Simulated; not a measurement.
System: rock-salt ScN. Method: r²SCANh (PAW).

Run with plane-wave cutoff 520 eV, 10×10×10 k mesh, Fermi–Dirac smearing 0.01 eV, scalar-relativistic PAW data made under PBE.

Cell (relaxed at this level):

```
CELL_PARAMETERS angstrom
      0.00000     2.24630     2.24630
      2.24630     0.00000     2.24630
      2.24630     2.24630     0.00000
ATOMIC_POSITIONS crystal
  Sc 0.00000 0.00000 0.00000
  N  0.50000 0.50000 0.50000
```

Task: Estimate the band gap, pressure derivative B′ of the bulk modulus and Γ–Γ gap that the calculation returns.

Result: 
- band gap = 0.91 eV (on the SCF k mesh) (indirect)
- pressure derivative B′ of the bulk modulus = 4.0
- Γ–Γ gap = 3.57 eV

Measured, for comparison: band gap 0.9 ± 0.1 eV (temperature not stated, not corrected to a static lattice, indirect Γ-X, our sources range from 0.90 to 1.30; as tabulated in Qteish et al. (2006), arXiv:cond-mat/0611435).

The computed numbers hold no vibrational or temperature effects.

The program is a first-principles code.
